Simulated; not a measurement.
**C₂H₇N (singlet): HSE06, B2PLYP, RPA-PBE over a series of basis sets**

Aim: see how these functionals change with the basis for C₂H₇N (singlet), beside the wave-function levels in the same sets.

Computed with an electronic-structure code, Gaussian basis. Level: all electrons in the functionals, frozen cores in the correlation of double hybrids and RPA.

To be run: HSE06, B2PLYP, RPA-PBE, at STO-3G; 6-31G; 6-31G*; cc-pVDZ; cc-pVTZ; cc-pVQZ.

14 further runs of the same task are left out: 1 that didn't finish, 13 set aside as unsound or not needed.

## (1) What is computed

The geometry is an MP2(full)/6-31G* stationary point (not a proven minimum).

10 atoms, charge 0, spin multiplicity 1.

Atoms are counted from 1 here; the program's logs count them from 0.

Bond lengths: C1–N2 1.456 Å, C1–H4 1.103 Å, C1–H5 1.092 Å, C1–H6 1.094 Å, N2–C3 1.456 Å, N2–H7 1.018 Å, C3–H8 1.103 Å, C3–H9 1.092 Å, C3–H10 1.094 Å. Angles: N2–C1–H4 114.1°, N2–C1–H5 109.5°, N2–C1–H6 108.9°, H4–C1–H5 108.5°, H4–C1–H6 107.7°, H5–C1–H6 107.9°, C1–N2–C3 111.7°, C1–N2–H7 108.8°, C3–N2–H7 108.8°, N2–C3–H8 114.1°, N2–C3–H9 109.5°, N2–C3–H10 108.9°, H8–C3–H9 108.5°, H8–C3–H10 107.7°, H9–C3–H10 107.9°.

No dispersion term is added. HSE06 is the plane-wave form.

## (2) HSE06, STO-3G

in.yaml

```yaml
crystal:
  periodic: [false, false, false]
  atoms:
    - {symbol: C, position_ang: [-0.016003, -0.256609, 1.204880]}
    - {symbol: N, position_ang: [-0.016003, 0.560563, 0.000000]}
    - {symbol: C, position_ang: [-0.016003, -0.256609, -1.204880]}
    - {symbol: H, position_ang: [0.803028, -0.994649, 1.248506]}
    - {symbol: H, position_ang: [0.051125, 0.389275, 2.083405]}
    - {symbol: H, position_ang: [-0.960693, -0.804894, 1.261750]}
    - {symbol: H, position_ang: [0.816830, 1.146313, 0.000000]}
    - {symbol: H, position_ang: [0.803028, -0.994649, -1.248506]}
    - {symbol: H, position_ang: [0.051125, 0.389275, -2.083405]}
    - {symbol: H, position_ang: [-0.960693, -0.804894, -1.261750]}
basis:
  gaussian: {orbitals: STO-3G}
hamiltonian: {xc: {name: HSE06}}
```

Command:

```
$ dft run in.yaml --threads 1 --pin off --events-out ev --progress --plain --max-ram 2560MiB --backend cpu
```

Standard output:

```text
Functional definition: HSE06
  name "HSE06"
  cite "Heyd, Scuseria & Ernzerhof, J. Chem. Phys. 118, 8207 (2003) doi:10.1063/1.1564060"
  cite "Krukau, Vydrov, Izmaylov & Scuseria, J. Chem. Phys. 125, 224106 (2006) doi:10.1063/1.2404663"
  cite "Heyd & Scuseria, J. Chem. Phys. 120, 7274 (2004) doi:10.1063/1.1668634"
  cite "Ernzerhof & Perdew, J. Chem. Phys. 109, 3313 (1998) doi:10.1063/1.476928"
  cite "Perdew, Burke & Ernzerhof, Phys. Rev. Lett. 77, 3865 (1996) doi:10.1103/PhysRevLett.77.3865"
  parent pbe
  parameter a = 0.25
  parameter omega = 0.11/bohr
  # The whole range is PBE's own exchange, as in plane waves. The composition of these papers is wPBEh.
  exchange = pbe_x - a*pbe_x_sr(omega) + a*exact_x_sr(omega)
  correlation = pbe_c
309 factors; integrals over basis functions are off by at most 3.0e-5 eV
62 factors; integrals over basis functions are off by at most 2.0e-7 eV
mean field evaluation 1: about -3627.7015 eV, gradient 1.1e1 eV
mean field evaluation 2: about -3627.8110 eV, gradient 9.6e0 eV
mean field evaluation 4: about -3628.0561 eV, gradient 5.2e-2 eV
mean field evaluation 8: about -3628.0280 eV, gradient 1.0e-3 eV
mean field -3628.02801484 eV, -133.3275703795 hartree, gradient 6.5e-5 eV, S^2 0.000000; 0 other end points of the search recorded, 0 dependent functions left out
reference -3628.02803608 eV, -133.3275711604 hartree; 13, 13 occupied and 9, 9 virtual orbitals, 309 factors
Total energy: -3628.02803608 eV, -133.3275711604 hartree
```

It took 0.67 s on 1 thread of AMD EPYC 7R13, shared host.

## (3) HSE06, 6-31G

Changes to in.yaml since step 2:

```diff
@@ -14,3 +14,3 @@
 basis:
-  gaussian: {orbitals: STO-3G}
+  gaussian: {orbitals: 6-31G}
 hamiltonian: {xc: {name: HSE06}}
```

Same command.

Standard output (excerpt; [...] marks lines left out):

```text
Functional definition: HSE06
  name "HSE06"
  cite "Heyd, Scuseria & Ernzerhof, J. Chem. Phys. 118, 8207 (2003) doi:10.1063/1.1564060"
  cite "Krukau, Vydrov, Izmaylov & Scuseria, J. Chem. Phys. 125, 224106 (2006) doi:10.1063/1.2404663"
  cite "Heyd & Scuseria, J. Chem. Phys. 120, 7274 (2004) doi:10.1063/1.1668634"
  cite "Ernzerhof & Perdew, J. Chem. Phys. 109, 3313 (1998) doi:10.1063/1.476928"
  cite "Perdew, Burke & Ernzerhof, Phys. Rev. Lett. 77, 3865 (1996) doi:10.1103/PhysRevLett.77.3865"
  parent pbe
[...]
  # The whole range is PBE's own exchange, as in plane waves. The composition of these papers is wPBEh.
[...]
610 factors; integrals over basis functions are off by at most 1.9e-4 eV
100 factors; integrals over basis functions are off by at most 3.0e-7 eV
[...]
mean field -3671.96163733 eV, -134.9421012267 hartree, gradient 3.1e-5 eV, S^2 0.000000; 0 other end points of the search recorded, 0 dependent functions left out
reference -3671.96165703 eV, -134.9421019507 hartree; 13, 13 occupied and 28, 28 virtual orbitals, 610 factors
Total energy: -3671.96165703 eV, -134.9421019507 hartree
```

Run time: 0.88 s. Hardware: 1 thread of AMD EPYC 7R13, shared host.

## (4) HSE06, 6-31G*

Changes to in.yaml since step 3:

```diff
@@ -14,3 +14,3 @@
 basis:
-  gaussian: {orbitals: 6-31G}
+  gaussian: {orbitals: "6-31G*"}
 hamiltonian: {xc: {name: HSE06}}
```

The command is unchanged.

Standard output (excerpt; [...] marks lines left out):

```text
Functional definition: HSE06
  name "HSE06"
  cite "Heyd, Scuseria & Ernzerhof, J. Chem. Phys. 118, 8207 (2003) doi:10.1063/1.1564060"
  cite "Krukau, Vydrov, Izmaylov & Scuseria, J. Chem. Phys. 125, 224106 (2006) doi:10.1063/1.2404663"
  cite "Heyd & Scuseria, J. Chem. Phys. 120, 7274 (2004) doi:10.1063/1.1668634"
  cite "Ernzerhof & Perdew, J. Chem. Phys. 109, 3313 (1998) doi:10.1063/1.476928"
  cite "Perdew, Burke & Ernzerhof, Phys. Rev. Lett. 77, 3865 (1996) doi:10.1103/PhysRevLett.77.3865"
  parent pbe
[...]
  # The whole range is PBE's own exchange, as in plane waves. The composition of these papers is wPBEh.
[...]
652 factors; integrals over basis functions are off by at most 5.3e-4 eV
100 factors; integrals over basis functions are off by at most 3.0e-7 eV
[...]
mean field -3673.09819395 eV, -134.9838689123 hartree, gradient 1.4e-5 eV, S^2 0.000000; 0 other end points of the search recorded, 0 dependent functions left out
reference -3673.09821357 eV, -134.9838696333 hartree; 13, 13 occupied and 46, 46 virtual orbitals, 652 factors
Total energy: -3673.09821357 eV, -134.9838696333 hartree
```

It took 1.1 s on 1 thread of AMD EPYC 7R13, shared host.

## (5) HSE06, cc-pVDZ

Changes to in.yaml since step 4:

```diff
@@ -14,3 +14,3 @@
 basis:
-  gaussian: {orbitals: "6-31G*"}
+  gaussian: {orbitals: cc-pVDZ}
 hamiltonian: {xc: {name: HSE06}}
```

The command is unchanged.

Standard output (excerpt; [...] marks lines left out):

```text
Functional definition: HSE06
  name "HSE06"
  cite "Heyd, Scuseria & Ernzerhof, J. Chem. Phys. 118, 8207 (2003) doi:10.1063/1.1564060"
  cite "Krukau, Vydrov, Izmaylov & Scuseria, J. Chem. Phys. 125, 224106 (2006) doi:10.1063/1.2404663"
  cite "Heyd & Scuseria, J. Chem. Phys. 120, 7274 (2004) doi:10.1063/1.1668634"
  cite "Ernzerhof & Perdew, J. Chem. Phys. 109, 3313 (1998) doi:10.1063/1.476928"
  cite "Perdew, Burke & Ernzerhof, Phys. Rev. Lett. 77, 3865 (1996) doi:10.1103/PhysRevLett.77.3865"
  parent pbe
[...]
  # The whole range is PBE's own exchange, as in plane waves. The composition of these papers is wPBEh.
[...]
982 factors; their error is unknown
72 factors; integrals over basis functions are off by at most 4.9e-7 eV
[...]
mean field -3673.31138675 eV, -134.9917036032 hartree, gradient 8.4e-5 eV, S^2 0.000000; 0 other end points of the search recorded, 0 dependent functions left out
reference -3673.31141646 eV, -134.9917046950 hartree; 13, 13 occupied and 64, 64 virtual orbitals, 982 factors
Total energy: -3673.31141646 eV, -134.9917046950 hartree
```

Run time: 1.4 s. Hardware: 1 thread of AMD EPYC 7R13, shared host.

## (6) HSE06, cc-pVTZ

Changes to in.yaml since step 5:

```diff
@@ -14,3 +14,3 @@
 basis:
-  gaussian: {orbitals: cc-pVDZ}
+  gaussian: {orbitals: cc-pVTZ}
 hamiltonian: {xc: {name: HSE06}}
```

Command:

```
$ dft run in.yaml --threads 2 --pin off --events-out ev --progress --plain --max-ram 15360MiB --backend cuda --devices 0, --max-vram 18GiB
```

Standard output (excerpt; [...] marks lines left out):

```text
Functional definition: HSE06
  name "HSE06"
  cite "Heyd, Scuseria & Ernzerhof, J. Chem. Phys. 118, 8207 (2003) doi:10.1063/1.1564060"
  cite "Krukau, Vydrov, Izmaylov & Scuseria, J. Chem. Phys. 125, 224106 (2006) doi:10.1063/1.2404663"
  cite "Heyd & Scuseria, J. Chem. Phys. 120, 7274 (2004) doi:10.1063/1.1668634"
  cite "Ernzerhof & Perdew, J. Chem. Phys. 109, 3313 (1998) doi:10.1063/1.476928"
  cite "Perdew, Burke & Ernzerhof, Phys. Rev. Lett. 77, 3865 (1996) doi:10.1103/PhysRevLett.77.3865"
  parent pbe
[...]
  # The whole range is PBE's own exchange, as in plane waves. The composition of these papers is wPBEh.
[...]
944 factors; their error is unknown
97 factors; integrals over basis functions are off by at most 5.3e-7 eV
[...]
mean field -3674.52327326 eV, -135.0362396110 hartree, gradient 3.1e-5 eV, S^2 0.000000; 0 other end points of the search recorded, 0 dependent functions left out
reference -3674.52330902 eV, -135.0362409253 hartree; 13, 13 occupied and 175, 175 virtual orbitals, 944 factors
Total energy: -3674.52330902 eV, -135.0362409253 hartree
```

Run time: 1.7 s. Hardware: 1 × H100 (card shared with other runs) with 2 threads of AMD EPYC 7R13, shared host; peak host memory 0.78 GiB.

## (7) HSE06, cc-pVQZ

Changes to in.yaml since step 6:

```diff
@@ -14,3 +14,3 @@
 basis:
-  gaussian: {orbitals: cc-pVTZ}
+  gaussian: {orbitals: cc-pVQZ}
 hamiltonian: {xc: {name: HSE06}}
```

Launched as before.

Standard output (excerpt; [...] marks lines left out):

```text
Functional definition: HSE06
  name "HSE06"
  cite "Heyd, Scuseria & Ernzerhof, J. Chem. Phys. 118, 8207 (2003) doi:10.1063/1.1564060"
  cite "Krukau, Vydrov, Izmaylov & Scuseria, J. Chem. Phys. 125, 224106 (2006) doi:10.1063/1.2404663"
  cite "Heyd & Scuseria, J. Chem. Phys. 120, 7274 (2004) doi:10.1063/1.1668634"
  cite "Ernzerhof & Perdew, J. Chem. Phys. 109, 3313 (1998) doi:10.1063/1.476928"
  cite "Perdew, Burke & Ernzerhof, Phys. Rev. Lett. 77, 3865 (1996) doi:10.1103/PhysRevLett.77.3865"
  parent pbe
[...]
  # The whole range is PBE's own exchange, as in plane waves. The composition of these papers is wPBEh.
[...]
993 factors; their error is unknown
102 factors; integrals over basis functions are off by at most 6.6e-7 eV
[...]
mean field -3674.82261947 eV, -135.0472403813 hartree, gradient 1.4e-5 eV, S^2 0.000000; 0 other end points of the search recorded, 0 dependent functions left out
reference -3674.82266086 eV, -135.0472419023 hartree; 13, 13 occupied and 362, 362 virtual orbitals, 993 factors
Total energy: -3674.82266086 eV, -135.0472419023 hartree
```

Run time: 3 s. Hardware: 1 × H100 (card shared with other runs) with 2 threads of AMD EPYC 7R13, shared host; peak host memory 0.88 GiB.

## (8) B2PLYP, STO-3G

Changes to in.yaml since step 7:

```diff
@@ -14,3 +14,4 @@
 basis:
-  gaussian: {orbitals: cc-pVQZ}
-hamiltonian: {xc: {name: HSE06}}
+  gaussian: {orbitals: STO-3G}
+hamiltonian: {xc: {name: B2PLYP}}
+correlation: {electrons: outside_noble_gas}
```

Command:

```
$ dft run in.yaml --threads 1 --pin off --events-out ev --progress --plain --max-ram 2560MiB --backend cpu
```

Standard output (excerpt; [...] marks lines left out):

```text
Functional definition: B2PLYP
  name "B2PLYP"
  cite "Grimme, J. Chem. Phys. 124, 034108 (2006) doi:10.1063/1.2148954"
  cite "Becke, Phys. Rev. A 38, 3098 (1988) doi:10.1103/PhysRevA.38.3098"
  cite "Lee, Yang & Parr, Phys. Rev. B 37, 785 (1988) doi:10.1103/PhysRevB.37.785"
[...]
309 factors; integrals over basis functions are off by at most 3.0e-5 eV
[...]
mean field -3624.17062067 eV, -133.1858137584 hartree, gradient 1.6e-6 eV, S^2 0.000000; 0 other end points of the search recorded, 0 dependent functions left out
3 core orbitals not correlated: weight in the atoms' cores, before any rotation towards them, 1.000 or more for the frozen orbitals, at most 0.000 for the correlated occupied ones
reference -3624.17072668 eV, -133.1858176543 hartree; 10, 10 occupied and 9, 9 virtual orbitals, 309 factors
second order -5.10041700 eV of doubles, -0.00000000 eV of singles
Total energy: -3625.54783927 eV, -133.2364256085 hartree
```

Wall time 0.82 s (1 thread of AMD EPYC 7R13, shared host).

## (9) B2PLYP, 6-31G

Changes to in.yaml since step 8:

```diff
@@ -14,3 +14,3 @@
 basis:
-  gaussian: {orbitals: STO-3G}
+  gaussian: {orbitals: 6-31G}
 hamiltonian: {xc: {name: B2PLYP}}
```

The command is unchanged.

Standard output (excerpt; [...] marks lines left out):

```text
Functional definition: B2PLYP
  name "B2PLYP"
  cite "Grimme, J. Chem. Phys. 124, 034108 (2006) doi:10.1063/1.2148954"
  cite "Becke, Phys. Rev. A 38, 3098 (1988) doi:10.1103/PhysRevA.38.3098"
  cite "Lee, Yang & Parr, Phys. Rev. B 37, 785 (1988) doi:10.1103/PhysRevB.37.785"
[...]
610 factors; integrals over basis functions are off by at most 1.9e-4 eV
[...]
mean field -3667.97290512 eV, -134.7955180218 hartree, gradient 9.3e-6 eV, S^2 0.000000; 0 other end points of the search recorded, 0 dependent functions left out
3 core orbitals not correlated: weight in the atoms' cores, before any rotation towards them, 1.000 or more for the frozen orbitals, at most 0.000 for the correlated occupied ones
reference -3667.97301412 eV, -134.7955220276 hartree; 10, 10 occupied and 28, 28 virtual orbitals, 610 factors
second order -9.93866708 eV of doubles, -0.00000000 eV of singles
Total energy: -3670.65645423 eV, -134.8941366328 hartree
```

Run time: 1.1 s. Hardware: 1 thread of AMD EPYC 7R13, shared host.

## (10) B2PLYP, 6-31G*

Changes to in.yaml since step 9:

```diff
@@ -14,3 +14,3 @@
 basis:
-  gaussian: {orbitals: 6-31G}
+  gaussian: {orbitals: "6-31G*"}
 hamiltonian: {xc: {name: B2PLYP}}
```

The command is unchanged.

Standard output (excerpt; [...] marks lines left out):

```text
Functional definition: B2PLYP
  name "B2PLYP"
  cite "Grimme, J. Chem. Phys. 124, 034108 (2006) doi:10.1063/1.2148954"
  cite "Becke, Phys. Rev. A 38, 3098 (1988) doi:10.1103/PhysRevA.38.3098"
  cite "Lee, Yang & Parr, Phys. Rev. B 37, 785 (1988) doi:10.1103/PhysRevB.37.785"
[...]
652 factors; integrals over basis functions are off by at most 5.3e-4 eV
[...]
mean field -3669.29323702 eV, -134.8440393241 hartree, gradient 1.3e-6 eV, S^2 0.000000; 0 other end points of the search recorded, 0 dependent functions left out
3 core orbitals not correlated: weight in the atoms' cores, before any rotation towards them, 1.000 or more for the frozen orbitals, at most 0.000 for the correlated occupied ones
reference -3669.29334594 eV, -134.8440433269 hartree; 10, 10 occupied and 46, 46 virtual orbitals, 652 factors
second order -14.13167599 eV of doubles, -0.00000000 eV of singles
Total energy: -3673.10889846 eV, -134.9842622956 hartree
```

Run time: 1.5 s. Hardware: 1 thread of AMD EPYC 7R13, shared host.

(Continued in part 2 of 2.)
